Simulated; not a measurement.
SiNi$_{2}$ in space group Pnma (No. 62; Si on 4c, Ni on 4c, Ni on 4c), plane-wave PAW PBEsol, all energies at zero smearing, with the estimated change up to a 700 eV cutoff added, with one set of potentials and settings (totals compare only within such a set). Cell of 12 atoms (4 Si, 8 Ni): -48933.346 eV.

| element | reference phase | E (eV/atom) |
|---|---|---|
| Si | Fd-3m, 2 atoms in the cell | -621.4938 |
| Ni | Fm-3m, 1 atoms in the cell, spin-polarised | -5804.9838 |

Formation energy per atom, worked out: (-48933.346 − 4×(-621.4938) − 8×(-5804.9838))/12 = -0.625 eV/atom (-60 kJ per mol of atoms), at 0 K, without zero-point energy or fitted corrections.

Measured, for comparison: ΔH_f (eV/atom) -0.52 [room temperature; 298 K; as given in Amanda Wang, Ryan Kingsbury, Matthew McDermott et al., Scientific Reports (2021), doi:10.1038/s41598-021-94550-5] against -0.63. The calculation is for a static lattice.

Symmetry was held in the PBEsol relaxation; of distortions, only those at the zone centre were tested. The run is not spin-polarised. The references are the lowest solids computed at this level, not always the standard phases.

Potentials: the earlier of the program's two PAW sets. The files were generated under PBE; for other functionals the program regenerates the frozen cores, and for LDA and PBEsol the local potential too.
